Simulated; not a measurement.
**BSiHO (singlet): correlated methods under varied settings**

Aim: run BSiHO (singlet) at one geometry under a spread of methods and options, and see what each costs and gives.

Program: an electronic-structure code, Gaussian basis. Level of theory: the settings change from run to run. These are calculated values, not measurements.

26 further runs of the same task are left out: 10 that didn't finish, 16 set aside as unsound or not needed.

## Step 1: The geometry

The geometry is a PBE0/def2-TZVP stationary point (not a proven minimum) of the parent state, kept for this charge and spin.

4 atoms, charge 0, spin multiplicity 1.

Atoms are counted from 1 here; the program's logs count them from 0.

Bond lengths: B1–Si2 1.959 Å, Si2–O3 1.524 Å, Si2–H4 1.489 Å. Angles: B1–Si2–O3 122.2°, B1–Si2–H4 110.8°, O3–Si2–H4 127.0°.

## Step 2: HF/cc-pVDZ

in.yaml reads:

```yaml
crystal:
  periodic: [false, false, false]
  atoms:
    - {symbol: B, position_ang: [0.000000, -0.531705, 1.776279]}
    - {symbol: Si, position_ang: [0.000000, 0.368430, 0.036582]}
    - {symbol: O, position_ang: [0.000000, -0.403858, -1.277481]}
    - {symbol: H, position_ang: [0.000000, 1.847527, 0.206498]}
basis:
  gaussian: {orbitals: cc-pVDZ}
magnetization: {spin_polarized: false}
hamiltonian: {xc: hf}
output: {orbitals: {seedname: orbitals}}
```

Run with:

```sh
dft run in.yaml --threads 1 --pin off --events-out ev --progress --plain --max-ram 2393MiB
```

The log of the run:

```text
Functional definition: HF
  name "HF"
  cite "Fock, Z. Phys. 61, 126 (1930) doi:10.1007/BF01340294"
  parent pbe
  exchange = exact_x
  correlation = 0
487 factors; integrals over basis functions are off by at most 1.0e-3 eV
mean field evaluation 1: about -10576.4400 eV, gradient 4.7e1 eV
mean field evaluation 2: about -10576.4437 eV, gradient 4.7e1 eV
mean field evaluation 4: about -10581.8350 eV, gradient 3.8e0 eV
mean field evaluation 8: about -10581.9632 eV, gradient 2.2e-1 eV
mean field evaluation 16: about -10578.4676 eV, gradient 1.4e1 eV
mean field evaluation 32: about -10579.3086 eV, gradient 9.2e-1 eV
mean field -10581.96530887 eV, -388.8800523872 hartree, gradient 1.5e-5 eV, S^2 0.000000; 0 other end points of the search recorded, 0 dependent functions left out
reference -10581.96530887 eV, -388.8800523872 hartree; 14, 14 occupied and 37, 37 virtual orbitals, 487 factors
Total energy: -10581.96530887 eV, -388.8800523872 hartree
```

Run time: 0.36 s. Hardware: 1 thread of Arm Neoverse V1, shared host.

## Step 3: CISD/cc-pVDZ

Changes to in.yaml since step 2:

```diff
@@ -9,4 +9,2 @@
   gaussian: {orbitals: cc-pVDZ}
-magnetization: {spin_polarized: false}
-hamiltonian: {xc: hf}
-output: {orbitals: {seedname: orbitals}}
+correlation: {active_space: {ras: {orbitals: [14, 0, 37], electrons: 28, max_holes: 2, max_particles: 2}, fixed_orbitals: true}}
```

Launched as before.

The log of the run:

```text
Functional definition: HF
  name "HF"
  cite "Fock, Z. Phys. 61, 126 (1930) doi:10.1007/BF01340294"
  parent pbe
  exchange = exact_x
  correlation = 0
487 factors; integrals over basis functions are off by at most 1.0e-3 eV
mean field evaluation 1: about -10576.4400 eV, gradient 4.7e1 eV
mean field evaluation 2: about -10576.4437 eV, gradient 4.7e1 eV
mean field evaluation 4: about -10581.8350 eV, gradient 3.8e0 eV
mean field evaluation 8: about -10581.9632 eV, gradient 2.2e-1 eV
mean field evaluation 16: about -10573.8922 eV, gradient 1.2e1 eV
mean field evaluation 32: about -10579.3294 eV, gradient 3.1e-6 eV
mean field evaluation 64: about -10579.3289 eV, gradient 1.9e-1 eV
mean field -10581.96530887 eV, -388.8800523872 hartree, gradient 3.9e-6 eV, S^2 0.000000; 6 other end points of the search recorded, 0 dependent functions left out
reference -10581.96530887 eV, -388.8800523872 hartree; 14, 14 occupied and 37, 37 virtual orbitals, 487 factors
state -10590.95727942 eV, -389.2105012100 hartree
Total energy: -10590.95727942 eV, -389.2105012100 hartree
```

It took 15 s on 1 thread of Arm Neoverse V1, shared host; peak memory 0.27 GiB.

From the report: 206,705 determinants.

## Step 4: BCCD on RHF/cc-pVDZ

Changes to in.yaml since step 3:

```diff
@@ -9,2 +9,5 @@
   gaussian: {orbitals: cc-pVDZ}
-correlation: {active_space: {ras: {orbitals: [14, 0, 37], electrons: 28, max_holes: 2, max_particles: 2}, fixed_orbitals: true}}
+magnetization: {spin_polarized: false}
+correlation: {method: bccd, electrons: outside_noble_gas}
+scf: {lower_state_search: off}
+output: {forces: true}
```

The command is unchanged.

The log of the run:

```text
Functional definition: HF
  name "HF"
  cite "Fock, Z. Phys. 61, 126 (1930) doi:10.1007/BF01340294"
  parent pbe
  exchange = exact_x
  correlation = 0
these checks for a lower state are left out or cut short: starts, cluster_reference, orbital_swaps, neighbouring_geometries, increment
487 factors; integrals over basis functions are off by at most 1.0e-3 eV
mean field evaluation 1: about -10576.4400 eV, gradient 4.7e1 eV
mean field evaluation 2: about -10576.4437 eV, gradient 4.7e1 eV
mean field evaluation 4: about -10581.8350 eV, gradient 3.8e0 eV
mean field evaluation 8: about -10581.9632 eV, gradient 2.2e-1 eV
mean field -10581.96530887 eV, -388.8800523872 hartree, gradient 3.9e-6 eV, S^2 0.000000; 0 other end points of the search recorded, 0 dependent functions left out; unrestricted orbitals would lower it
7 core orbitals not correlated: weight in the atoms' cores, before any rotation towards them, 1.000 or more for the frozen orbitals, at most 0.000 for the correlated occupied ones
reference -10581.96530887 eV, -388.8800523872 hartree; 7, 7 occupied and 37, 37 virtual orbitals, 487 factors
second order -9.06190847 eV of doubles, -0.00000000 eV of singles
cycle   1  -9.18393165 eV  change   -1.2e-1 eV  update   1.5e-1
cycle   2  -9.63365121 eV  change   -4.5e-1 eV  update   7.8e-2
cycle   3  -9.88673953 eV  change   -2.5e-1 eV  update   4.5e-2
cycle   4  -9.88909359 eV  change   -2.4e-3 eV  update   1.7e-2
cycle   5  -9.88697720 eV  change    2.1e-3 eV  update   7.9e-3
cycle   6  -9.89410549 eV  change   -7.1e-3 eV  update   3.5e-3
cycle   7  -9.89606976 eV  change   -2.0e-3 eV  update   2.1e-3
cycle   8  -9.89477469 eV  change    1.3e-3 eV  update   1.0e-3
cycle   9  -9.89489390 eV  change   -1.2e-4 eV  update   4.9e-4
cycle  10  -9.89541057 eV  change   -5.2e-4 eV  update   2.6e-4
cycle  11  -9.89532358 eV  change    8.7e-5 eV  update   1.7e-4
cycle  12  -9.89545758 eV  change   -1.3e-4 eV  update   9.9e-5
cycle  13  -9.89547350 eV  change   -1.6e-5 eV  update   5.8e-5
cycle  14  -9.89542955 eV  change    4.4e-5 eV  update   3.6e-5
cycle  15  -9.89545005 eV  change   -2.1e-5 eV  update   2.2e-5
cycle  16  -9.89544010 eV  change    1.0e-5 eV  update   1.1e-5
cycle  17  -9.89544264 eV  change   -2.5e-6 eV  update   6.0e-6
cycle  18  -9.89543762 eV  change    5.0e-6 eV  update   4.0e-6
cycle  19  -9.89543409 eV  change    3.5e-6 eV  update   2.1e-6
cycle  20  -9.89543444 eV  change   -3.6e-7 eV  update   1.2e-6
the calculation of the forces begins
mean field evaluation 16: about -10581.9653 eV, gradient 3.9e-6 eV
Total energy: -10591.86074331 eV, -389.2437028957 hartree
Atom 0 at     0.000000    -0.531705     1.776279 Å, force    -0.000000    -1.444477     2.626031 eV/Å
Atom 1 at     0.000000     0.368430     0.036582 Å, force     0.000000     1.979288    -0.639113 eV/Å
Atom 2 at     0.000000    -0.403858    -1.277481 Å, force    -0.000000    -0.896132    -1.789407 eV/Å
Atom 3 at     0.000000     1.847527     0.206498 Å, force     0.000000     0.361321    -0.197511 eV/Å
Dipole moment:    -0.000000     0.424225     0.294369 e Å
Checks for a lower state left out: starts, cluster_reference, orbital_swaps, neighbouring_geometries, increment
```

It took 2.3 s on 1 thread of Arm Neoverse V1, shared host.

From the report: correlation -9.8954 eV; largest double amplitude 0.11.

## Step 5: CISDT/STO-3G

Changes to in.yaml since step 4:

```diff
@@ -8,6 +8,3 @@
 basis:
-  gaussian: {orbitals: cc-pVDZ}
-magnetization: {spin_polarized: false}
-correlation: {method: bccd, electrons: outside_noble_gas}
-scf: {lower_state_search: off}
-output: {forces: true}
+  gaussian: {orbitals: STO-3G}
+correlation: {active_space: {ras: {orbitals: [7, 0, 6], electrons: 14, max_holes: 3, max_particles: 3}, fixed_orbitals: true}}
```

The command is unchanged.

The log of the run:

```text
Functional definition: HF
  name "HF"
  cite "Fock, Z. Phys. 61, 126 (1930) doi:10.1007/BF01340294"
  parent pbe
  exchange = exact_x
  correlation = 0
243 factors; integrals over basis functions are off by at most 6.0e-5 eV
mean field evaluation 1: about -10446.0816 eV, gradient 3.5e1 eV
mean field evaluation 2: about -10446.1063 eV, gradient 3.5e1 eV
mean field evaluation 4: about -10452.3170 eV, gradient 4.1e0 eV
mean field evaluation 8: about -10452.4419 eV, gradient 2.9e-2 eV
mean field evaluation 16: about -10447.8136 eV, gradient 3.2e0 eV
mean field evaluation 32: about -10447.9192 eV, gradient 4.7e-1 eV
mean field -10452.43897331 eV, -384.1200473516 hartree, gradient 1.9e-6 eV, S^2 0.000000; 5 other end points of the search recorded, 0 dependent functions left out
reference -10452.43897331 eV, -384.1200473516 hartree; 14, 14 occupied and 6, 6 virtual orbitals, 243 factors
state -10457.11624683 eV, -384.2919339831 hartree
Total energy: -10457.11624683 eV, -384.2919339831 hartree
```

Run time: 0.72 s. Hardware: 1 thread of Arm Neoverse V1, shared host.

From the report: 15,111 determinants.

## Step 6: MP2 on RHF/6-31++G**

Changes to in.yaml since step 5:

```diff
@@ -8,3 +8,5 @@
 basis:
-  gaussian: {orbitals: STO-3G}
-correlation: {active_space: {ras: {orbitals: [7, 0, 6], electrons: 14, max_holes: 3, max_particles: 3}, fixed_orbitals: true}}
+  gaussian: {orbitals: "6-31++G**"}
+magnetization: {spin_polarized: false}
+correlation: {method: mp2, electrons: outside_noble_gas}
+output: {forces: true}
```

Launched as before.

The log of the run:

```text
Functional definition: HF
  name "HF"
  cite "Fock, Z. Phys. 61, 126 (1930) doi:10.1007/BF01340294"
  parent pbe
  exchange = exact_x
  correlation = 0
576 factors; integrals over basis functions are off by at most 2.0e-3 eV
mean field evaluation 1: about -10575.9562 eV, gradient 4.9e1 eV
mean field evaluation 2: about -10575.9698 eV, gradient 4.9e1 eV
mean field evaluation 4: about -10581.6202 eV, gradient 4.3e0 eV
mean field evaluation 8: about -10581.7740 eV, gradient 2.6e-1 eV
mean field evaluation 16: about -10557.1568 eV, gradient 5.7e1 eV
mean field evaluation 32: about -10579.0814 eV, gradient 6.9e-4 eV
mean field evaluation 64: about -10577.3295 eV, gradient 1.5e1 eV
mean field -10581.77694971 eV, -388.8731303156 hartree, gradient 1.7e-6 eV, S^2 0.000000; 6 other end points of the search recorded, 0 dependent functions left out; unrestricted orbitals would lower it
7 core orbitals not correlated: weight in the atoms' cores, before any rotation towards them, 1.000 or more for the frozen orbitals, at most 0.000 for the correlated occupied ones
reference -10581.77694971 eV, -388.8731303156 hartree; 7, 7 occupied and 53, 53 virtual orbitals, 576 factors
second order -9.00360285 eV of doubles, -0.00000000 eV of singles
the calculation of the forces begins
Total energy: -10590.78055255 eV, -389.2040066174 hartree
Atom 0 at     0.000000    -0.531705     1.776279 Å, force     0.000000    -1.353349     2.376889 eV/Å
Atom 1 at     0.000000     0.368430     0.036582 Å, force    -0.000000     2.247563    -0.387711 eV/Å
Atom 2 at     0.000000    -0.403858    -1.277481 Å, force    -0.000000    -0.945126    -1.766866 eV/Å
Atom 3 at     0.000000     1.847527     0.206498 Å, force    -0.000000     0.050912    -0.222312 eV/Å
Dipole moment:    -0.000000     0.474260     0.286871 e Å
```

It took 1.8 s on 1 thread of Arm Neoverse V1, shared host.

(Part 1 of 2 ends here.)
